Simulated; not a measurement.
**Ladder of methods for the band gap of wurtzite BeO**

Reference value: 11.29 eV (measured, zero-point renormalisation of 699 meV (computed, non-adiabatic AHC, without the lattice-expansion part) added back; as tabulated in Miglio et al. (2020), arXiv:2011.12765).

Question: Which of these levels comes closest to the reference?
(A) LDA
(B) G0W0@HSE06
(C) rVV10
(D) r²SCAN0

Answer: B, G0W0@HSE06

| level (code) | value (eV) | cell (Å³/atom) | error (eV) |
|---|---|---|---|
| LDA | 7.54 (direct) | 6.90 | -3.75 |
| rVV10 | 7.45 | 7.04 | -3.84 |
| r²SCAN0 | 10.79 (direct) | 6.90 | -0.50 |
| G0W0@HSE06 | 11.47 ± 0.007 (direct) | 6.90 | +0.18 |

The best agreement in this table is that of G0W0@HSE06 (+0.18 eV). Farthest off: rVV10 (-3.84 eV). Within 1 eV: r²SCAN0, G0W0@HSE06. The least costly first-principles kind among them: hybrids or Hartree–Fock (r²SCAN0).

Density-functional values are differences of (generalised) Kohn–Sham levels of a static lattice; semilocal ones lie below quasiparticle gaps as a rule. Measured values hold zero-point and thermal shifts unless a correction is named.  A ± on a computed value is a rough bar: the spread of its extrapolation, a floor set from checks against published values, or a statistical error. rVV10: the gap is read on the k mesh or supercell of the run alone and can be too large. G0W0@HSE06: GW on a hybrid start was not checked against another program. Values are at the measured cell; rVV10 at the level's own relaxed cell. Cutoffs and k meshes differ between the levels. The program's density-functional and Hartree–Fock values are scalar-relativistic unless marked +SOC, with PAW data made under PBE.

Differences are worked out from the printed values.
